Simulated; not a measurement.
LaPd₃ (Cu3Au type, Pm-3m), plane-wave PAW PBE, all energies at zero smearing, with the estimated change up to a 700 eV cutoff added, with one set of potentials and settings (totals compare only within such a set). Cell of 4 atoms (1 La, 3 Pd): -27171.839 eV.

| element | reference phase | E (eV/atom) |
|---|---|---|
| La | P6_3/mmc, 4 atoms in the cell | -6250.0953 |
| Pd | Fm-3m, 1 atoms in the cell | -6972.8544 |

Formation energy per atom, worked out: (-27171.839 − 1×(-6250.0953) − 3×(-6972.8544))/4 = -0.795 eV/atom (-77 kJ per mol of atoms), at 0 K, without zero-point energy or fitted corrections.

Measured, for comparison: ΔH_f (eV/atom) -0.80 [room temperature; 298 K; as given in Amanda Wang, Ryan Kingsbury, Matthew McDermott et al., Scientific Reports (2021), doi:10.1038/s41598-021-94550-5] against -0.80. The calculation is for a static lattice.

The first step of the workflow began from a Materials Project structure, measured or hypothetical; the Crystallography Open Database files this formula in space group No. 221, but the cells were not matched. Its standing as an ambient phase is unchecked. The cell was relaxed with PBE under the symmetry of its start; whether a distortion lowers the energy is not shown. The run is not spin-polarised. The references are the lowest solids computed at this level, not always the standard phases. Scalar-relativistic: spin–orbit coupling is off unless named, which matters more the heavier the elements.

Potentials: the later of the program's two PAW sets.
